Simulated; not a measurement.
# Computed properties of EuO

EuO:
```xyz
2
Lattice="0.0000 2.4841 2.4841 2.4841 0.0000 2.4841 2.4841 2.4841 0.0000" Properties=species:S:1:pos:R:3 pbc="T T T"
Eu     0.0000     0.0000     0.0000
O      2.4841     2.4841     2.4841
```
The run started spin-polarised and ended ferromagnetic.

Space group Fm-3m (No. 225), rock salt; conventional cell a = b = c = 4.9681 Å, α = β = γ = 90.00°.

Method: the unnamed program at the PBEsol level (PAW). Structure relaxed to zero pressure with the same functional. Other levels are named where they apply.

**Cell and energy**

Volume per atom: 15.33 Å³
Density: 9.10 g/cm³
Formation energy from the elements (no fitted shifts): -2.90 eV/atom

**Electronic structure**

- Electronic character = metallic (no gap)
- Density of states at the Fermi level = 0.76 states/eV per atom (mean over ±0.08 eV)

**Magnetism**

- Magnetic order = ferromagnetic
- Net moment = 3.46 μB per atom

**Mechanics**

Bulk modulus (Birch–Murnaghan fit): 111 GPa
Pressure derivative B′: 4.6
Mechanical stability: stable (all eigenvalues of C positive)
Hill bulk and shear moduli: 112 and 72.3 GPa
Young's modulus: 178 GPa
Poisson's ratio: 0.23
Debye temperature from the elastic constants: 374 K

**Charges**

- Bader charges: Eu +1.41, O -1.41 e

Measured values beside these (the calculation is for a static lattice, so differences also hold thermal and zero-point effects unless the basis says static lattice):

| quantity | measured | PBEsol | basis and source |
|---|---|---|---|
| gap (eV) | 1.12 | 0.00 (no spin–orbit coupling) | compiled measured gap; kind and temperature not stated; temperature not stated; sources disagree; as given in Manish Kothakonda, Aaron D. Kaplan, Eric B. Isaacs et al., ACS Materials Au (2022), arXiv:2208.02841 |
| a (Å) | 5.127 | 4.968 | 0 K or low temperature; 10 K; as given in arXiv:1203.6771 |
| B₀ (GPa) | 118 | 111 | room temperature; sources disagree; as given in arXiv:1003.2039 |
| ΔH_f (eV/atom) | -3.06 | -2.90 | room temperature; 298 K; as given in Amanda Wang, Ryan Kingsbury, Matthew McDermott et al., Scientific Reports (2021), doi:10.1038/s41598-021-94550-5 |

Symmetry was held in the PBEsol relaxation. The final state is ferromagnetic, chosen from 3 collinear starts compared on coarse meshes (ties went to the first, and starts can fall back to one state), not a proven ground state. Textbook magnetic order: ferromagnetic. The 4f shell is in the valence, and the state reached may lie above the lowest one. No Hubbard U is applied. As this level gives no gap, shear constants depend on the k-mesh and smearing (Fermi–Dirac, 0.1 eV here). The references are the lowest solids computed at this level, not always the standard phases (solids in place of the gases). Spin–orbit coupling is left out wherever it is not named.

Potentials: the later of the program's two PAW sets.
